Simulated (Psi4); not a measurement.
**CAM-B3LYP/def2-TZVPP run of HNCO (isocyanic acid)**

What is the energy change on altering one bond length of HNCO (isocyanic acid) at CAM-B3LYP/def2-TZVPP? 

The results are computed with Psi4 1.11.

**Experimental background.**

Double ionization of gaseous HNCO, studied in an effusive jet by photoelectron–photoelectron coincidence at a photon energy of 40.8 eV, sets in at 32.2 ± 0.2 eV and peaks at 32.8 ± 0.3 eV [1]. The peak is reported as the vertical energy, and is therefore the figure to set beside a calculation at the neutral geometry. With the help of a calculation, the band is assigned to the ³A″ ground state of HNCO²⁺, formed by removing one electron each from the 2a″ and 9a′ orbitals [1]. The vertical triple ionization energy is 65 ± 1 eV, derived from spectral onsets in multi-electron coincidence measurements involving C 1s hole and core–valence states [1].

Infrared bands of the monomer isolated in solid argon at 10 K lie at 3511.5 cm⁻¹ (N–H stretch, in a region containing a Fermi resonance doublet), 770.0 cm⁻¹ (HNC bend) and 573.5 cm⁻¹ (NCO bend) [4]. The antisymmetric NCO stretch is at 2259.0 cm⁻¹ [3][4]. For the N–H stretch, anharmonicity places the observed fundamental well below the harmonic frequency, and the argon matrix lowers it by roughly a further 30 cm⁻¹ from the gas-phase position.

A pure HNCO multilayer on gold at 17 K, examined by reflection–absorption infrared spectroscopy, absorbs at 2240 cm⁻¹ (N=C=O asymmetric stretch) and at 3231, 3362 and 3554 cm⁻¹, all three assigned to N–H stretching [2]. These bands belong to the molecular solid and not to the free molecule; hydrogen bonding probably accounts for the two lower N–H positions. The 3554 cm⁻¹ band lies above that of the argon-isolated monomer, which is unusual for a hydrogen-bonded N–H stretch and makes its assignment doubtful.

Sources

[1] "Double and triple ionization of isocyanic acid" (2019, arXiv:1908.11441)
[2] "Hydrogenation at low temperatures does not always lead to saturation: the case of HNCO" (2015, arXiv:1502.03282)
[3] "Structure and IR Spectroscopic Properties of HNCO Complexes with SO2 Isolated in Solid Argon" (2021, doi:10.3390/molecules26216441)
[4] "Experimental FTIR-MI and Theoretical Studies of Isocyanic Acid Aggregates" (2023, doi:10.3390/molecules28031430)

This is context; the session makes no direct comparison.

**1. The system as given**

HNCO has 4 atoms, charge 0, and is taken as a singlet. As SMILES, `N=C=O`. The coordinates come from a PBE0-D4/def2-TZVP relaxation.

Bond lengths: N1–C2 1.208 Å, C2–O3 1.161 Å, N1–H4 1.004 Å. Angles: N1–C2–O3 173.0°, C2–N1–H4 125.4°.

**2. A single-point energy at CAM-B3LYP/def2-TZVPP**

The input, chno.xyz:

```xyz
4
CHNO
N      0.505000    -0.390800    -0.422600
C     -0.462300     0.160800     0.046400
O     -1.461800     0.645200     0.383400
H      1.419000    -0.415200    -0.007200
```

The input, calc.py:

```python
import psi4

psi4.set_memory('1600 MB')
psi4.set_num_threads(1)
psi4.set_output_file('run.log', False)

with open('chno.xyz') as f:
    atoms = ''.join(f.readlines()[2:])
molecule = psi4.geometry('0 1\n' + atoms + 'symmetry c1\nno_reorient\nno_com')

psi4.set_options({
    'basis': 'def2-TZVPP',
    'puream': True,
    'e_convergence': 1e-09,
    'd_convergence': 1e-08,
    'scf_type': 'pk',
    'dft_radial_points': 99,
    'dft_spherical_points': 590,
})

E, wfn = psi4.energy("cam-b3lyp", molecule=molecule, return_wfn=True)
psi4.oeprop(wfn, "QUADRUPOLE", "MAYER_INDICES", "DIPOLE", title="CAM-B3LYP")
print('E =', round(E, 9))
```

Started as:

```bash
$ python calc.py
```

run.log:

```text
[...]
  Running in c1 symmetry.
[...]
  Nuclear repulsion =   59.480594069378874
[...]
  Multiplicity = 1
[...]
  Nalpha       = 11
  Nbeta        = 11
[...]
    Number of basis functions: 107
[...]
   @RKS iter   1:  -168.51461586842643   -4.31109e-01   6.62272e-03 DIIS/ADIIS
[...]
   @RKS iter  11:  -168.68967523820808   -1.28466e-11   6.38409e-09 DIIS
[...]
    Orbital Energies [Eh]
    ---------------------
    Doubly Occupied:
       1A    -19.259680     2A    -14.417038     3A    -10.399008
       4A     -1.207070     5A     -1.036113     6A     -0.685912
       7A     -0.591707     8A     -0.550625     9A     -0.544833
      10A     -0.401684    11A     -0.377080
[...]
  @RKS Final Energy:  -168.68967523820808
   => Energetics <=
    Nuclear Repulsion Energy =             59.4805940693788742
    One-Electron Energy =                -346.6966011374421441
    Two-Electron Energy =                 134.1299033538823551
    DFT Exchange-Correlation Energy =     -15.6035715240271582
    Empirical Dispersion Energy =           0.0000000000000000
    VV10 Nonlocal Energy =                  0.0000000000000000
    Total Energy =                       -168.6896752382080820
[...]
 Multipole Moments:
 ------------------------------------------------------------------------------------
     Multipole            Electronic (a.u.)      Nuclear  (a.u.)        Total (a.u.)
 ------------------------------------------------------------------------------------
 L = 1.  Multiply by 2.5417464519 to convert [e a0] to [Debye]
 Dipole X            :         18.7874656          -17.9792323            0.8082333
 Dipole Y            :         -5.7055005            5.6230691           -0.0824315
 Dipole Z            :         -0.4564342            0.7184739            0.2620396
 Magnitude           :                                                    0.8536397
 L = 2.  Multiply by 1.3450342976 to convert [e a0^2] to [Debye ang]
 Quadrupole XX       :        -91.3738205           79.1917110          -12.1821095
 Quadrupole XY       :         36.2526405          -35.5745933            0.6780472
[...]
```

On the terminal:

```text
Memory set to   1.490 GiB by Python driver.
  Threads set to 1 by Python driver.
E = -168.689675238
```

Run time: 12 s. Hardware: 1 thread of Intel Xeon 6975P-C (Granite Rapids), shared host; peak memory 0.72 GiB.

**3. The distorted shape, same level**

The input, job.dat:

```
memory 1600 MB

molecule {
  N     -0.591815    -0.361520    -0.921087
  C     -1.559115     0.190080    -0.452087
  O     -2.558615     0.674480    -0.115087
  H      1.419000    -0.415200    -0.007200
  units angstrom
  symmetry c1
}

set basis def2-TZVPP
set reference rks
set puream true
set e_convergence 1e-09
set d_convergence 1e-08
set scf_type pk
set dft_radial_points 99
set dft_spherical_points 590

e_tot, wfn = energy("cam-b3lyp", return_wfn=True)
oeprop(wfn, "WIBERG_LOWDIN_INDICES", "MULLIKEN_CHARGES", "QUADRUPOLE", title="CAM-B3LYP")
```

Started as:

```bash
$ psi4 job.dat job.out -n 1
```

job.out:

```text
[...]
  Running in c1 symmetry.
[...]
  Nuclear repulsion =   56.547364732361487
[...]
  Multiplicity = 1
[...]
  Nalpha       = 11
  Nbeta        = 11
[...]
    Number of basis functions: 107
[...]
   @RKS iter   1:  -168.14446540694561   -3.68763e-01   7.38908e-03 DIIS/ADIIS
[...]
   @RKS iter  14:  -168.48463841125690   -1.02887e-11   3.76086e-09 DIIS
[...]
    Orbital Energies [Eh]
    ---------------------
    Doubly Occupied:
       1A    -19.267215     2A    -14.436442     3A    -10.382754
       4A     -1.209282     5A     -1.009127     6A     -0.602744
       7A     -0.547644     8A     -0.546165     9A     -0.492873
      10A     -0.368176    11A     -0.365151
[...]
  @RKS Final Energy:  -168.48463841125690
   => Energetics <=
    Nuclear Repulsion Energy =             56.5473647323614870
    One-Electron Energy =                -341.0039377572221611
    Two-Electron Energy =                 131.4236623535936985
    DFT Exchange-Correlation Energy =     -15.4517277399899182
    Empirical Dispersion Energy =           0.0000000000000000
    VV10 Nonlocal Energy =                  0.0000000000000000
    Total Energy =                       -168.4846384112568956
[...]
 Multipole Moments:
 ------------------------------------------------------------------------------------
     Multipole            Electronic (a.u.)      Nuclear  (a.u.)        Total (a.u.)
 ------------------------------------------------------------------------------------
 L = 1.  Multiply by 2.5417464519 to convert [e a0] to [Debye]
 Dipole X            :         -1.7538535            2.7720549            1.0182014
 Dipole Y            :          0.5125711           -0.5506981           -0.0381270
 Dipole Z            :          0.0077770            0.4359683            0.4437453
 Magnitude           :                                                    1.1113494
 L = 2.  Multiply by 1.3450342976 to convert [e a0^2] to [Debye ang]
 Quadrupole XX       :        -90.8519804           83.4520336           -7.3999468
 Quadrupole XY       :         33.5019013          -33.5076782           -0.0057769
[...]
  Mulliken Charges: (a.u.)
   Center  Symbol    Alpha    Beta     Spin     Total
       1     N     3.64986  3.64986  0.00000 -0.29972
       2     C     2.88318  2.88318  0.00000  0.23364
       3     O     4.08437  4.08437  0.00000 -0.16874
       4     H     0.38259  0.38259  0.00000  0.23482
   Total alpha = 11.00000, Total beta = 11.00000, Total charge = -0.00000
  Wiberg Bond Indices using Orthogonal Lowdin Orbitals:
[...]
```

It took 13 s on 1 thread of Intel Xeon 6975P-C (Granite Rapids), shared host; peak memory 0.73 GiB.

**4. What came out**

At CAM-B3LYP/def2-TZVPP:

| quantity | value |
| --- | --- |
| first shape: total energy | -168.68968 Eh |
| first shape: dipole moment | 2.17 D |
| first shape: HOMO energy | -10.26 eV |
| first shape: LUMO energy | 1.30 eV |
| first shape: HOMO–LUMO gap | 11.56 eV |
| distorted shape: total energy | -168.48464 Eh |
| distorted shape: dipole moment | 2.82 D |
| distorted shape: HOMO energy | -9.94 eV |
| distorted shape: LUMO energy | -4.90 eV |
| distorted shape: HOMO–LUMO gap | 5.03 eV |
| energy change with the N1–H4 bond stretched from 1.004 to 2.209 Å | 5.579 eV |

In words: With the N1–H4 bond stretched from 1.004 to 2.209 Å the energy rises by 5.58 eV (538 kJ/mol). The first shape isn't relaxed at this level, so the change isn't measured from a minimum. A restricted reference can't describe the breaking bond well at this length. Mulliken charges (distorted shape) run from -0.30 on N1 to +0.23 on H4.
